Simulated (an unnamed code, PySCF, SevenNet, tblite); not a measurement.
How well does each level of theory give the cohesive energy of zinc-blende CdSe?

Reference value: 2.46 eV/atom (measured, temperature not stated, no zero-point or thermal correction; as tabulated in Verma et al. (2010), arXiv:1001.1248).

### Question
What do GFN1-xTB, SevenNet-0, LDA, PBE, PBEsol-D3(BJ), r²SCAN, r²SCANh give, and how far is each from the reference?

### Answer

| level (code) | value (eV/atom) | cell (Å³/atom) | difference (eV/atom) |
|---|---|---|---|
| GFN1-xTB (tblite) | 2.42 | 29.73 | -0.04 |
| SevenNet-0 | 2.37 | 29.96 | -0.09 |
| LDA (unnamed code) | 3.07 | 27.10 | +0.61 |
| PBE (PySCF) | 2.24 ± 0.04 | 29.98 | -0.22 |
| PBEsol-D3(BJ) (unnamed code) | 2.97 | 27.24 | +0.51 |
| r²SCAN (unnamed code) | 2.56 | 28.84 | +0.10 |
| r²SCANh (unnamed code) | 2.55 | 28.70 | +0.09 |

Leaving aside GFN1-xTB (doubt noted below), SevenNet-0 (doubt noted below): The reference's temperature isn't stated, so close values are not ranked against it. Off by more than 0.25 eV/atom, or 0.35 eV/atom on the side where a correction would as a rule narrow the miss (bounds picked here): LDA (+0.61 eV/atom), PBEsol-D3(BJ) (+0.51 eV/atom).

Free atoms are spin-polarised, in the lowest state found; at levels without +SOC their spin–orbit coupling is left out. The measured value isn't corrected to a static lattice, so vibrations enter the comparison.  A ± on a computed value is a rough bar: the spread of its extrapolation, a floor set from checks against published values, or a statistical error. GFN1-xTB: the free atoms are run in the same model without spin. GFN1-xTB: the method was fitted mainly to molecules. GFN1-xTB: the run uses a supercell at the zone centre in place of a k mesh. SevenNet-0: free atoms can lie outside what these potentials were trained on. Each level is taken at its own relaxed cell. Cutoffs and k meshes differ between the levels. The unnamed code's density-functional and Hartree–Fock values are scalar-relativistic unless marked +SOC, with PAW data made under PBE.

Machine-learned potentials (SevenNet-0) are trained on DFT data: a solid inside that data is no test of them.

Differences are worked out from the printed values.

The unnamed code is a first-principles code.
